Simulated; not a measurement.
# SO+ (quartet): inputs that go wrong at distance O1–S2 = 3.035 Å

2 inputs are run for SO+ (quartet) as typed; the log has to tell whether the result can be used and what must change.

Computed with an electronic-structure code, Gaussian basis. Level: the settings change from run to run.

29 further runs of the same task are left out: 5 for a known fault of the program, 18 that didn't finish, 6 set aside as unsound or not needed. Runs told in other sessions of the task aren't counted.

## (1) What is computed

The geometry derives from a PBE0/def2-TZVP stationary point (not a proven minimum). One bond is set to the value named and the two fragments are kept rigid.

2 atoms, charge 1, spin multiplicity 4.

Atoms are counted from 1 here; the program's logs count them from 0.

No contacts short enough for the rule that draws bonds.

## (2) Attempt 1

in.yaml

```yaml
crystal:
  periodic: [false, false, false]
  atoms:
    - {symbol: O, position_ang: [0.000000, 0.000000, 0.000000]}
    - {symbol: S, position_ang: [0.000000, 0.000000, 3.035000]}
basis:
  gaussian: {orbitals: STO-3G, fitting: {mean_field: def2-universal-jkfit}}
total_charge: 1
magnetization: {spin_polarized: false, initial_magnetization: 3}
correlation: {method: sc_nevpt2, electrons: outside_noble_gas}
scf: {lower_state_search: full}
output: {forces: true}
```

On the command line:

```bash
$ dft run in.yaml --threads 1 --pin off --events-out ev --progress --plain --max-ram 2393MiB
```

Log:

```text
Error: this correlation method needs an active space: name one as the reference
```

It took 0.03 s on 1 thread of Arm Neoverse V1, shared host.

Diagnosis: The run was refused. This method needs an active space and has none. Fix: add an active_space block.

## (3) Attempt 2

in.yaml

```yaml
crystal:
  periodic: [false, false, false]
  atoms:
    - {symbol: O, position_ang: [0.000000, 0.000000, 0.000000]}
    - {symbol: S, position_ang: [0.000000, 0.000000, 3.035000]}
basis:
  gaussian: {orbitals: 6-31G}
total_charge: 1
magnetization: {spin_polarized: false, initial_magnetization: 3}
correlation: {method: mp2, frozen_orbitals: {O: 9}}
```

Same command.

Log:

```text
Functional definition: HF
  name "HF"
  cite "Fock, Z. Phys. 61, 126 (1930) doi:10.1007/BF01340294"
  parent pbe
  exchange = exact_x
  correlation = 0
Error: "frozen_orbitals" has no count for S
```

It took 0.03 s on 1 thread of Arm Neoverse V1, shared host.

What is wrong: The run was refused. The frozen-orbital counts are incomplete or too large. Fix: leave frozen_orbitals out, or give each element a count that its core has.

## (4) How the runs ended

```csv
attempt,level,ended,cause,time
1,'sc_nevpt2'/STO-3G,refused,this method needs an active space and has none,0.03 s
2,MP2 on ROHF/6-31G,refused,the frozen-orbital counts are incomplete or too large,0.03 s
```

2 refused.
